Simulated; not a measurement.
# doublet [SO2]+: levels of theory compared

Aim: a comparison of 6 runs (UHF/STO-3G, UPBE0/STO-3G, RPA@PBE/STO-3G, UCCSDT(Q)/STO-3G, UCCSDT/STO-3G, UCCSD(T)/STO-3G) of doublet [SO2]+. 

The calculation is run with an electronic-structure code.

57 further runs of the same task are left out: 19 that didn't finish, 38 set aside as unsound or not needed.

**What is known from experiment.**

In its ground state SO$_2$ is a bent molecule with two equivalent, short S–O bonds of multiple-bond character, whose motions are a symmetric stretch $\nu_1$, a bend $\nu_2$ and an antisymmetric stretch $\nu_3$.

For the ground state, FTIR absorption of 1000 µL/L SO$_2$ in SF$_6$ at about atmospheric pressure has its characteristic peak at $1360$ cm$^{-1}$ [2]. The source calls this the symmetrical stretch [2], but the position is that of $\nu_3$; $\nu_1$ lies well below it. The monomer in its stable site in solid argon at 10 K has $\nu_3$ at $1355.0$ cm$^{-1}$ [3], and the small difference may come from the matrix.

Most of the values here are for the excited $\tilde{C}\,^1B_2$ state. Its 0–0 origin, from rotationally resolved UV spectra of earlier work, is $42573.450 \pm 0.004$ cm$^{-1}$ (uncertainties for this state are $2\sigma$) [1]. This origin includes the change in zero-point energy, which puts it roughly 700 cm$^{-1}$ below the difference between the potential minima. The same earlier work gives $\nu_2 = 377.483 \pm 0.004$ cm$^{-1}$, and a Coriolis-deperturbed fit based on earlier data gives $\nu_1 = 960.047 \pm 0.019$ cm$^{-1}$ [1].

IR-UV double resonance fluorescence in a supersonic jet places the $\nu_3$ fundamental at $212.576 \pm 0.006$ cm$^{-1}$ and the deperturbed levels $(0,0,3)$ and $(0,0,5)$ at $890.943 \pm 0.011$ and $1595.795 \pm 0.013$ cm$^{-1}$ [1]. The step from one to three quanta is thus 678 cm$^{-1}$, more than three times the fundamental, so no harmonic ladder describes this mode. Combination levels include $(0,1,1)$ at $582.196 \pm 0.010$ cm$^{-1}$, also deperturbed, and $(1,0,1)$ at $1261.311 \pm 0.007$ cm$^{-1}$ [1].

The effective rotational constants of the $\tilde{C}$ zero-point level, again from earlier work, are $A = 1.15050 \pm 0.00009$, $B = 0.34751 \pm 0.00005$ and $C = 0.26537 \pm 0.00004$ cm$^{-1}$ [1]. With one quantum of $\nu_3$ they become $1.1474 \pm 0.0016$, $0.3444 \pm 0.0005$ and $0.2614 \pm 0.0004$ cm$^{-1}$ [1].

In the absorption band between 190 and 220 nm, trace SO$_2$ in SF$_6$ has a peak at $205.79$ nm, located from the common zero of first-derivative spectra taken with an excimer lamp [4]. It is a single vibronic feature and not a vertical excitation energy.

Double ionisation of an effusive jet by $40.81$ eV photons, followed by electron and ion coincidences, yields O$_2^+$ + S$^+$ with an onset at about $35.3$ eV and peak intensity at about $36.2$ eV [5]. The channel arises from dication states in the region of $^3B_1$, $^1B_1$ and $^1B_2$, and its onset is well above the thermodynamic threshold for ground-state products [5].

Sources

[1] "Observation of b$_2$ symmetry vibrational levels of the SO$_2$ $\tilde{\mbox{C}}$ $^1$B$_2$ state: Vibrational level staggering, Coriolis interactions, and rotation-vibration constants" (2016, arXiv:1604.06817)
[2] "Electrochemical and Infrared Absorption Spectroscopy Detection of SF6 Decomposition Products" (2017, doi:10.3390/s17112627)
[3] "Structure and IR Spectroscopic Properties of HNCO Complexes with SO2 Isolated in Solid Argon" (2021, doi:10.3390/molecules26216441)
[4] "Application of Excimer Lamp in Quantitative Detection of SF6 Decomposition Component SO2" (2021, doi:10.3390/s21248165)
[5] "Abiotic molecular oxygen production -- ionic pathway from sulphur dioxide" (2021, arXiv:2108.12672)

This is context; the session makes no direct comparison.

### Step 1. The molecule

[SO2]+: 3 atoms, total charge +1, spin state doublet. As SMILES of the parent species, `O=S=O`. The shape is that of a PBE0-D4/def2-TZVP optimisation. That shape belongs to the parent species and isn't relaxed for this state.

Bond lengths: O1–S2 1.431 Å, S2–O3 1.431 Å. Angles: O1–S2–O3 118.9°.

### Step 2. The energy at UHF/STO-3G (run 1)

The input, molecule.yaml:

```yaml
basis:
  gaussian:
    orbitals: STO-3G
crystal:
  periodic: [false, false, false]
  atoms:
    - {symbol: O, position_ang: [-0.974420, 0.645900, -0.459510]}
    - {symbol: S, position_ang: [0.269520, 0.357380, 0.186790]}
    - {symbol: O, position_ang: [0.704900, -1.003280, 0.272720]}
total_charge: 1
magnetization:
  spin_polarized: true
  initial_magnetization: 1
hamiltonian:
  xc: hf
accuracy: high
```

Run with:

```bash
$ dft run molecule.yaml --threads 1 --pin off --max-ram 3480MiB --events-out events.jsonl --progress --plain --runs-dir runs
```

The log of the run:

```text
Warning: RAYON_NUM_THREADS=1 ignored (pool sized by the plan → 1); use --threads N
Functional definition: HF
  name "HF"
  exchange = exact_x
  correlation = 0
337 factors; integrals over basis functions are off by at most 2.4e-8 eV
mean field evaluation 1: about -14696.0939 eV, gradient 3.1e1 eV
mean field evaluation 2: about -14696.1593 eV, gradient 3.1e1 eV
mean field evaluation 4: about -14703.0051 eV, gradient 2.2e0 eV
mean field evaluation 8: about -14703.1116 eV, gradient 6.7e-4 eV
mean field evaluation 16: about -14703.1075 eV, gradient 6.0e-4 eV
mean field evaluation 32: about -14705.0982 eV, gradient 5.1e-7 eV
mean field evaluation 64: about -14703.1075 eV, gradient 3.3e-4 eV
mean field evaluation 96: about -14704.0764 eV, gradient 1.8e0 eV
mean field evaluation 128: about -14703.7698 eV, gradient 3.0e0 eV
mean field evaluation 160: about -14703.5114 eV, gradient 1.6e0 eV
mean field evaluation 192: about -14690.9516 eV, gradient 8.7e0 eV
mean field evaluation 224: about -14697.7440 eV, gradient 5.1e0 eV
mean field evaluation 256: about -14703.1075 eV, gradient 1.9e-4 eV
mean field -14705.09824950 eV, -540.4023931955 hartree, gradient 1.6e-8 eV, S^2 1.425099; 8 other end points of the search recorded, 0 dependent functions left out
reference -14705.09824950 eV, -540.4023931955 hartree; 16, 15 occupied and 3, 4 virtual orbitals, 337 factors
Total energy: -14705.09824950 eV, -540.4023931955 hartree
```

Wall time 0.75 s (1 thread of Arm Neoverse V1, shared host).

### Step 3. A single-point energy at UPBE0/STO-3G (run 2)

The input, input.yaml:

```yaml
basis:
  gaussian: {orbitals: STO-3G}
crystal:
  periodic: [false, false, false]
  atoms:
    - {symbol: O, position_ang: [-0.974420, 0.645900, -0.459510]}
    - {symbol: S, position_ang: [0.269520, 0.357380, 0.186790]}
    - {symbol: O, position_ang: [0.704900, -1.003280, 0.272720]}
total_charge: 1
magnetization: {spin_polarized: true, initial_magnetization: 1}
hamiltonian: {xc: pbe0}
accuracy: high
```

Run with:

```bash
$ dft run input.yaml --threads 1 --pin off --max-ram 3480MiB --events-out events.jsonl --progress --plain --runs-dir runs
```

The log of the run:

```text
Warning: RAYON_NUM_THREADS=1 ignored (pool sized by the plan → 1); use --threads N
Functional definition: PBE0
  name "PBE0"
  parameter a = 0.25
  parameter kappa = 0.804
  parameter beta = 0.06672455060314922
  exchange = (1 - a)*pbe_x(kappa = kappa, mu = beta*pi^2/3) + a*exact_x
  correlation = pbe_c(beta = beta)
337 factors; integrals over basis functions are off by at most 2.4e-8 eV
mean field evaluation 1: about -14721.1581 eV, gradient 3.9e1 eV
mean field evaluation 2: about -14716.8206 eV, gradient 4.4e1 eV
mean field evaluation 4: about -14731.6905 eV, gradient 3.0e-1 eV
mean field evaluation 8: about -14731.7093 eV, gradient 6.5e-2 eV
mean field evaluation 16: about -14731.7093 eV, gradient 2.1e-6 eV
mean field evaluation 32: about -14731.5334 eV, gradient 8.8e-1 eV
mean field -14731.70933206 eV, -541.3803324418 hartree, gradient 9.5e-9 eV, S^2 0.759529; 3 other end points of the search recorded, 0 dependent functions left out
reference -14731.70933271 eV, -541.3803324660 hartree; 16, 15 occupied and 3, 4 virtual orbitals, 337 factors
Total energy: -14731.70933271 eV, -541.3803324660 hartree
```

Run time: 2.2 s. Hardware: 1 thread of Arm Neoverse V1, shared host; peak memory 0.12 GiB.

Run 3 isn't shown in full; the table further down has it.

### Step 4. The energy at UCCSDT(Q)/STO-3G (run 4)

The input, job.yaml:

```yaml
crystal:
  periodic: [false, false, false]
  atoms:
    - {symbol: O, position_ang: [-0.974420, 0.645900, -0.459510]}
    - {symbol: S, position_ang: [0.269520, 0.357380, 0.186790]}
    - {symbol: O, position_ang: [0.704900, -1.003280, 0.272720]}
basis:
  gaussian: {orbitals: STO-3G}
total_charge: 1
magnetization: {spin_polarized: true, initial_magnetization: 1}
correlation: {method: ccsdt_q, frozen_orbitals: {O: 1, S: 5}}
accuracy: high
scf: {omitted_lower_state_checks: [cluster_reference, increment]}
```

Run with:

```bash
$ dft run job.yaml --threads 1 --pin off --max-ram 3480MiB --events-out events.jsonl --progress --plain --runs-dir runs
```

The log of the run:

```text
Warning: RAYON_NUM_THREADS=1 ignored (pool sized by the plan → 1); use --threads N
[... 19 lines left out ...]
7 core orbitals not correlated: weight in the atoms' cores, before any rotation towards them, 1.000 or more for the frozen orbitals, at most 0.000 for the correlated occupied ones
[... 70 lines left out ...]
Total energy: -14709.97354198 eV, -540.5815568898 hartree
Checks for a lower state left out: cluster_reference, increment
```

It took 5.1 s on 1 thread of Arm Neoverse V1, shared host; peak memory 0.17 GiB.

Run 5 isn't shown in full; the table further down has it.

### Step 5. The energy at UCCSD(T)/STO-3G (run 6)

The input, in.yaml:

```yaml
crystal:
  periodic: [false, false, false]
  atoms:
    - symbol: O
      position_ang: [-0.974420, 0.645900, -0.459510]
    - symbol: S
      position_ang: [0.269520, 0.357380, 0.186790]
    - symbol: O
      position_ang: [0.704900, -1.003280, 0.272720]
basis:
  gaussian:
    orbitals: STO-3G
correlation:
  method: ccsd_t
  frozen_orbitals: {O: 1, S: 5}
total_charge: 1
accuracy: high
magnetization:
  spin_polarized: true
  initial_magnetization: 1
scf:
  omitted_lower_state_checks: [cluster_reference, increment]
```

Run with:

```bash
$ dft run in.yaml --threads 1 --pin off --max-ram 3480MiB --events-out events.jsonl --progress --plain --runs-dir runs
```

The log of the run:

```text
Warning: RAYON_NUM_THREADS=1 ignored (pool sized by the plan → 1); use --threads N
[... 19 lines left out ...]
7 core orbitals not correlated: weight in the atoms' cores, before any rotation towards them, 1.000 or more for the frozen orbitals, at most 0.000 for the correlated occupied ones
[... 48 lines left out ...]
Total energy: -14709.60150130 eV, -540.5678846468 hartree
Checks for a lower state left out: cluster_reference, increment
```

Wall time 1.4 s (1 thread of Arm Neoverse V1, shared host).

### Step 6. The series

```csv
run,level,frozen core orbitals,energy (Eh),⟨S²⟩,wall time
1,UHF/STO-3G,–,-540.402393,1.425,0.75 s
2,UPBE0/STO-3G,–,-541.380332,0.760,2.2 s
3,RPA@PBE/STO-3G,7,-540.657264,0.752,3.9 s
4,UCCSDT(Q)/STO-3G,7,-540.581557,1.425,5.1 s
5,UCCSDT/STO-3G,7,-540.575613,1.425,2.6 s
6,UCCSD(T)/STO-3G,7,-540.567885,1.425,1.4 s
```

### Step 7. Results

| quantity | value |
| --- | --- |
| run 6: total energy | -540.56788 Eh |
| run 6: correlation energy (7 core orbitals frozen) | -165.5 mEh |
| run 6: (T) correction | -13.06 mEh |
| run 6: ⟨S²⟩ of the reference determinant | 1.425 |
| run 6: T1 diagnostic | 0.102 |

**Reading.** Below the UHF energy at the same shape and in the same basis (STO-3G): UCCSDT(Q) -179.2 mEh; UCCSDT -173.2 mEh; UCCSD(T) -165.5 mEh. In runs 1, 2, 3, 4, 5, 6 the basis is minimal, so the values are rough. Spin contamination of the reference: run 1 ⟨S²⟩ = 1.43, run 4 ⟨S²⟩ = 1.43, run 5 ⟨S²⟩ = 1.43, run 6 ⟨S²⟩ = 1.43. Where it is this large, the reference is a mixture of spin states, and values that rest on it are in doubt. All runs together took 16 s, the longest 5.1 s.
